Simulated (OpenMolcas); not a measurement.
**O3 (ozone): a chain of runs**

Wanted: the energy (UHF/STO-3G), then the energy (CASSCF(4,4)/STO-3G), then a single-point energy (CASPT2(4,4)/STO-3G), then a single-point energy (SC-NEVPT2(4,4)/STO-3G), then the energy (MRCI(4,4)/STO-3G) of O3 (ozone). 

The results are computed with OpenMolcas 26.06.

3 further runs of the same task are left out: 2 that didn't finish, 1 set aside as unsound or not needed.

**What is known from experiment.**

Q: Where does the antisymmetric stretch lie?
A: Infrared absorption in solid neon puts ν₃ at 1039 cm⁻¹ at 6.3 K [2] and at 1040.0 cm⁻¹ at 6.5 K [3]. Ozone formed when fragments of H₂O were deposited on a substrate at 10 K absorbs at 1040 cm⁻¹ [1]. These values agree within 1 cm⁻¹, although the surroundings differ.

Q: And the symmetric stretch?
A: A weak band at 1107 cm⁻¹, seen in neon at 6.3 K after laser vaporization of amorphous Mg₂SiO₄, is assigned to ν₁; the ν₁ + ν₃ combination was not seen [2].

Q: Can these bands be compared with harmonic frequencies?
A: Not directly. They are anharmonic fundamentals, and the harmonic values lie higher, by some 50 cm⁻¹ for ν₃ and 30 cm⁻¹ for ν₁.

Q: What are the rotational constants?
A: For gaseous ¹⁷O₃, high-resolution infrared spectra give A = 3.2955, B = 0.4154 and C = 0.3682 cm⁻¹ [4]. For ¹⁶O₃ the same paper quotes 3.5000, 0.4413 and 0.3909 cm⁻¹ from earlier work [4]. Both sets belong to the (001) state, with one quantum in ν₃, and so describe neither the ground state nor the equilibrium geometry. The heavier isotope accounts for the smaller constants of ¹⁷O₃.

Q: Where is the strong ultraviolet absorption?
A: The Hartley band was found at 257 nm in ozone ice, made at 22 K by irradiating a 1:1 mixture of solid O₂ and N₂ with 1 keV electrons [5]. This is a value for a molecular solid, not for the free molecule.

Sources

[1] "Water Formation through a Quantum Tunneling Surface Reaction, OH + H2, at 10 K" (2012, arXiv:1202.1035)
[2] "Cold condensation of dust in the ISM" (2015, arXiv:1502.00388)
[3] "Separate silicate and carbonaceous solids formed from mixed atomic and molecular species diffusing in neon ice" (2020, arXiv:2002.10728)
[4] "High Resolution Infrared Spectroscopy in Support of Ozone Atmospheric Monitoring and Validation of the Potential Energy Function" (2022, doi:10.3390/molecules27030911)
[5] "Vacuum ultraviolet photoabsorption spectroscopy of space-related ices: 1 keV electron irradiation of nitrogen- and oxygen-rich ices" (2020, arXiv:2008.01783)

The runs below aren't set against these values.

## (1) Starting point

O3: 3 atoms, total charge 0, spin state singlet. SMILES: `O=[O+][O-]`. One bond was lengthened or shortened from a relaxed shape.

Bond lengths: O1–O2 1.238 Å, O2–O3 1.547 Å. Angles: O1–O2–O3 118.4°.

## (2) The energy at UHF/STO-3G (run 1)

Input file step1.inp:

```
* O3 Hartree-Fock
>>> EXPORT MOLCAS_PRINT=2

&GATEWAY
 BasLib = $CurrDir
 Coord
 3
 angstrom
 O        0.946416      -0.828647       0.432173
 O       -0.131184      -0.610347      -0.136727
 O       -0.619800       0.853500      -0.250100
 Basis = STO-3G
 Group = NoSym

&SEWARD

&SCF
 UHF
 Scramble = 0.25
 PrOrbitals = 1 1
```

The basis set STO-3G is read from a file made from the Basis Set Exchange's data (not shown).

On the command line:

```console
$ export MOLCAS_MEM=1860
$ pymolcas step1.inp > step1.log
```

Log:

```text
--- Start Module: gateway ---
[...]
--- Stop Module: gateway /rc=_RC_ALL_IS_WELL_ ---
--- Start Module: seward ---
[...]
      Basis functions           15
--- Stop Module: seward /rc=_RC_ALL_IS_WELL_ ---
--- Start Module: scf ---
[...]
       Convergence after  46 Iterations
[...]
::    Total SCF energy                               -221.4104798439
[...]
      Total spin, S                                     0.7944843669
[...]
      Total electronic charge=   24.000000
      Total            charge=   -0.000000
[...]
      Dipole Moment (debye):
      Origin of the operator (angstrom)=    0.0651   -0.1952    0.0151
                   X=  2.7202E-02               Y=  2.1013E-01               Z=  3.7192E-02           Total=  2.1512E-01
      Quadrupole Moment (debye*angstrom):
[...]
--- Stop Module: scf /rc=_RC_ALL_IS_WELL_ ---
[...]
```

Run time: 2.2 s. Hardware: 1 thread of Arm Neoverse V2, shared host; peak memory 0.37 GiB.

## (3) The energy at CASSCF(4,4)/STO-3G (run 2)

Input file step2.inp:

```
* O3 CASSCF

&GATEWAY
 BasLib = $CurrDir
 Coord
 3
 angstrom
 O        0.946416      -0.828647       0.432173
 O       -0.131184      -0.610347      -0.136727
 O       -0.619800       0.853500      -0.250100
 Basis = STO-3G
 Group = NoSym

&SEWARD

&RASSCF
 FileOrb = $CurrDir/step1.UnaOrb
 Spin = 1
 Nactel = 4 0 0
 Inactive = 10
 Ras2 = 4
 OrbListing = Nothing
 OrbAppear = Compact
```

The basis set STO-3G is read from a file made from the Basis Set Exchange's data (not shown).

On the command line:

```console
$ export MOLCAS_MEM=1860
$ pymolcas step2.inp > step2.log
```

Log:

```text
--- Start Module: gateway ---
[...]
--- Stop Module: gateway /rc=_RC_ALL_IS_WELL_ ---
--- Start Module: seward ---
[...]
      Basis functions           15
--- Stop Module: seward /rc=_RC_ALL_IS_WELL_ ---
--- Start Module: rasscf ---
[...]
      Number of active orbitals                  4
[...]
      Spin quantum number                      0.0
[...]
      Active orbitals                            4
[...]
      Number of CSFs                            20
[...]
      Number of root(s) required                 1
[...]
      Convergence after 14 iterations
[...]
      printout of CI-coefficients larger than  0.05 for root  1
      energy=    -221.458929
      conf/sym  1111     Coeff  Weight
             1  2200  -0.77123 0.59479
             6  2020   0.56476 0.31895
            10  udud   0.14111 0.01991
            14  0202   0.19425 0.03773
            20  0022  -0.16425 0.02698
      Natural orbitals and occupation numbers for root  1
      sym 1:   1.848903   1.286364   0.713616   0.151117
      ************************************************************************************************************************
      *                                                    Final results                                                     *
[...]
::    RASSCF root number  1 Total energy:   -221.45892898
[...]
      Total electronic charge=   24.000000
      Total            charge=   -0.000000
[...]
      Dipole Moment (debye):
      Origin of the operator (angstrom)=    0.0651   -0.1952    0.0151
                   X= -2.2467E-02               Y=  2.6767E-01               Z=  1.6012E-02           Total=  2.6909E-01
      Quadrupole Moment (debye*angstrom):
[...]
--- Stop Module: rasscf /rc=_RC_ALL_IS_WELL_ ---
[...]
```

Wall time 1.6 s (1 thread of Arm Neoverse V2, shared host); peak memory 0.37 GiB.

## (4) The energy at CASPT2(4,4)/STO-3G (run 3)

Input file step3.inp:

```
>>> EXPORT MOLCAS_PRINT=2

&GATEWAY
 BasLib
 $CurrDir
 Coord
 3
 angstrom
 O        0.946416      -0.828647       0.432173
 O       -0.131184      -0.610347      -0.136727
 O       -0.619800       0.853500      -0.250100
 Basis
 STO-3G
 Group
 NoSym

&SEWARD

&RASSCF
 FileOrb
 $CurrDir/step2.RasOrb
 Spin
 1
 Nactel
 4 0 0
 Inactive
 10
 Ras2
 4
 OrbListing
 Nothing
 OrbAppear
 Compact

&CASPT2
 Imaginary
 0.1
 Frozen
 3
```

The basis set STO-3G is read from a file made from the Basis Set Exchange's data (not shown).

On the command line:

```console
$ export MOLCAS_MEM=1860
$ pymolcas step3.inp > step3.log
```

Log:

```text
--- Start Module: gateway ---

                                              &GATEWAY

                       available to each process: 1.9 GB of memory, 1 thread

 Basis Set     1 Label: O.STO-3G
 Basis set is read from library:.
 basistype.tbl is not found

++    Symmetry information:
      ---------------------

                    Character Table for C1

                             E
                    a        1  x, y, xy, Rz, z, xz, Ry, yz, Rx, I
--

++    Basis set information:
      ----------------------

      Basis set label: O.STO-3G.........

      Electronic valence basis set:
      ------------------
      Associated Effective Charge   8.000000 au
      Associated Actual Charge      8.000000 au
      Nuclear Model: Point charge

      Shell  nPrim  nBasis  Cartesian Spherical Contaminant
         s       6       2        X
         p       3       1        X
--

++    Molecular structure info:
      -------------------------

                    ************************************************
                    **** Cartesian Coordinates / bohr, angstrom ****
[... 82 lines left out ...]
      Nuclear repulsion energy =   63.37011050
[... 77 lines left out ...]
      Convergence after  4 iterations
[... 10 lines left out ...]
      printout of CI-coefficients larger than  0.05 for root  1
[... 1 line left out ...]
      conf/sym  1111     Coeff  Weight
[... 10 lines left out ...]
      *                                                    Final results                                                     *
[... 6 lines left out ...]
      RASSCF energy for state  1                   -221.45892898
[... 12 lines left out ...]
::    RASSCF root number  1 Total energy:   -221.45892898
[... 29 lines left out ...]
      Dipole Moment (debye):
[... 13 lines left out ...]
      Spin density orbitals for root   1 are written to the SPDORB.1 file
[... 52 lines left out ...]
      Imaginary shift                            0.10
[... 3 lines left out ...]
--------------------------------------------------------------------------------
 Estimated memory requirements:
  POLY3 :                   250840
  RHS:                      253264
  SIGMA :                   251792
  PRPCTL:                        0
 Available workspace:    232490254

++ CASPT2 computation for group   1

********************************************************************************
 Multi-State initialization phase begins for group   1
--------------------------------------------------------------------------------
********************************************************************************
 Compute H0 matrices for state    1
--------------------------------------------------------------------------------
--------------------------------------------------------------------------------
 H0 matrices have been computed.

********************************************************************************
  CASPT2 EQUATION SOLUTION
--------------------------------------------------------------------------------
 Invalid disk address                    -8
 I/O error in DaFile_checkarg
 Unit =                    45

--- Stop Module: caspt2 /rc=-6 ---

.########################.
.# Non-zero return code #.
.########################.

    Timing: Wall=1.24 User=0.94 System=0.29
```

Run time: 1.4 s. Hardware: 1 thread of Arm Neoverse V2, shared host; peak memory 0.37 GiB.

The job broke off with an error.

## (5) A single-point energy at SC-NEVPT2(4,4)/STO-3G (run 4)

Input file step4.inp:

```
* O3 NEVPT2
>>> EXPORT MOLCAS_PRINT=2
&gateway
baslib=$CurrDir
coord
3
angstrom
O        0.946416      -0.828647       0.432173
O       -0.131184      -0.610347      -0.136727
O       -0.619800       0.853500      -0.250100
basis=STO-3G
group=NoSym
&seward
&rasscf
fileorb=$CurrDir/step2.RasOrb
spin=1
nactel=4 0 0
inactive=10
ras2=4
orblisting=Nothing
orbappear=Compact
&caspt2
sc-nevpt2
frozen=3
```

The basis set STO-3G is read from a file made from the Basis Set Exchange's data (not shown).

On the command line:

```console
$ export MOLCAS_MEM=1860
$ pymolcas step4.inp > step4.log
```

Log:

```text
--- Start Module: gateway ---
[...]
--- Stop Module: gateway /rc=_RC_ALL_IS_WELL_ ---
[...]
      Basis functions           15
[...]
--- Start Module: rasscf ---
[...]
      Number of active orbitals                  4
[...]
      Spin quantum number                      0.0
[...]
      Active orbitals                            4
[...]
      Number of CSFs                            20
[...]
      Number of root(s) required                 1
[...]
      Convergence after  4 iterations
[...]
      printout of CI-coefficients larger than  0.05 for root  1
      energy=    -221.458929
      conf/sym  1111     Coeff  Weight
             1  2200  -0.77123 0.59479
             6  2020   0.56476 0.31895
            10  udud   0.14111 0.01991
            14  0202   0.19425 0.03773
            20  0022  -0.16425 0.02698
      Natural orbitals and occupation numbers for root  1
      sym 1:   1.848903   1.286361   0.713618   0.151118
      ************************************************************************************************************************
      *                                                    Final results                                                     *
[...]
::    RASSCF root number  1 Total energy:   -221.45892898
[...]
      Total electronic charge=   24.000000
      Total            charge=   -0.000000
[...]
      Dipole Moment (debye):
      Origin of the operator (angstrom)=    0.0651   -0.1952    0.0151
                   X= -2.2470E-02               Y=  2.6767E-01               Z=  1.6010E-02           Total=  2.6909E-01
      Quadrupole Moment (debye*angstrom):
[...]
--- Stop Module: rasscf /rc=_RC_ALL_IS_WELL_ ---
--- Start Module: caspt2 ---
[...]
 ###    WARNING: User changed nr of frozen orbitals.                         ###
 ###############################################################################
[...]
      E2 (Variational):          -0.0614520296
[...]
      E2 (Variational):          -0.0610368618
      Total energy:            -221.5199658396
[...]
      Reference weight:           0.97440
[...]
::    SC-NEVPT2 Root  1     Total energy:   -221.51996584
[...]
--- Stop Module: caspt2 /rc=_RC_ALL_IS_WELL_ ---
[...]
```

Run time: 1.4 s. Hardware: 1 thread of Arm Neoverse V2, shared host; peak memory 0.37 GiB.

## (6) A single-point energy at MRCI(4,4)/STO-3G (run 5)

Input file step5.inp:

```
&gateway
  baslib=$CurrDir
  coord
  3
  angstrom
  O        0.946416      -0.828647       0.432173
  O       -0.131184      -0.610347      -0.136727
  O       -0.619800       0.853500      -0.250100
  basis=STO-3G
  group=NoSym

&seward

&rasscf
  fileorb=$CurrDir/step2.RasOrb
  spin=1
  nactel=4 0 0
  inactive=10
  ras2=4
  orblisting=Nothing
  orbappear=Compact

&motra
  lumorb
  frozen=3

&guga
  electrons=18
  spin=1
  inactive=7
  active=4
  ciall=1

&mrci
  sdci
```

The basis set STO-3G is read from a file made from the Basis Set Exchange's data (not shown).

On the command line:

```console
$ export MOLCAS_MEM=1860
$ pymolcas step5.inp > step5.log
```

Log:

```text
--- Start Module: gateway ---
[...]
--- Stop Module: gateway /rc=_RC_ALL_IS_WELL_ ---
[...]
      Basis functions           15
[...]
      Number of active orbitals                  4
[...]
      Spin quantum number                      0.0
[...]
      Active orbitals                            4
[...]
      Number of CSFs                            20
[...]
      Number of root(s) required                 1
[...]
      Convergence after  4 iterations
[...]
      printout of CI-coefficients larger than  0.05 for root  1
      energy=    -221.458929
      conf/sym  1111     Coeff  Weight
             1  2200  -0.77123 0.59479
             6  2020   0.56476 0.31895
            10  udud   0.14111 0.01991
            14  0202   0.19425 0.03773
            20  0022  -0.16425 0.02698
      Natural orbitals and occupation numbers for root  1
      sym 1:   1.848903   1.286361   0.713618   0.151118
      ************************************************************************************************************************
      *                                                    Final results                                                     *
[...]
::    RASSCF root number  1 Total energy:   -221.45892898
[...]
      Dipole Moment (debye):
      Origin of the operator (angstrom)=    0.0651   -0.1952    0.0151
                   X= -2.2470E-02               Y=  2.6767E-01               Z=  1.6010E-02           Total=  2.6909E-01
      Quadrupole Moment (debye*angstrom):
[...]
      *** WARNING: Default frozen orbitals is overwritten by user input.
      *** Default values:   3
[...]
--- Start Module: guga ---
[...]
--- Stop Module: guga /rc=_RC_ALL_IS_WELL_ ---
--- Start Module: mrci ---
[...]
       (But an ACPF correction will be computed)
       USE THE DEFAULT ACPF G-VALUE GFAC=  0.11111111111111110
[...]
                      CI ENERGY:  -221.54786032
[...]
                ACPF CORRECTION:    -0.00830699
[...]
      Total electronic charge=   24.000000
      Total            charge=   -0.000000
[...]
     ACPF CORRECTION:     -0.00830699
[...]
  CI State   1     Total energy:   -221.54786032     QDav:     -0.00945577     QACPF:     -0.00830699
[...]
--- Stop Module: mrci /rc=_RC_ALL_IS_WELL_ ---
[...]
```

Wall time 2.8 s (1 thread of Arm Neoverse V2, shared host); peak memory 0.37 GiB.

## (7) What came out

```
                                                    quantity                value
                             run 1, UHF/STO-3G: total energy        -221.41048 Eh
                            run 1, UHF/STO-3G: dipole moment               0.22 D
                              run 1, UHF/STO-3G: HOMO energy            -10.49 eV
                              run 1, UHF/STO-3G: LUMO energy              8.10 eV
                            run 1, UHF/STO-3G: HOMO–LUMO gap             18.59 eV
                                     run 1, UHF/STO-3G: ⟨S²⟩                1.426
                     run 2, CASSCF(4,4)/STO-3G: total energy        -221.45893 Eh
   run 2, CASSCF(4,4)/STO-3G: dipole moment (CASSCF density)               0.27 D
                  run 4, SC-NEVPT2(4,4)/STO-3G: total energy        -221.51997 Eh
run 4, SC-NEVPT2(4,4)/STO-3G: dipole moment (CASSCF density)               0.27 D
                       run 5, MRCI(4,4)/STO-3G: total energy        -221.54786 Eh
     run 5, MRCI(4,4)/STO-3G: dipole moment (CASSCF density)               0.27 D
                                   run 3, CASPT2(4,4)/STO-3G  no result (crashed)
```

⟨S²⟩ (run 1, UHF/STO-3G) is 1.43 where a pure singlet has 0.00: the reference is spin-contaminated. 1 of the 5 runs did not end normally.
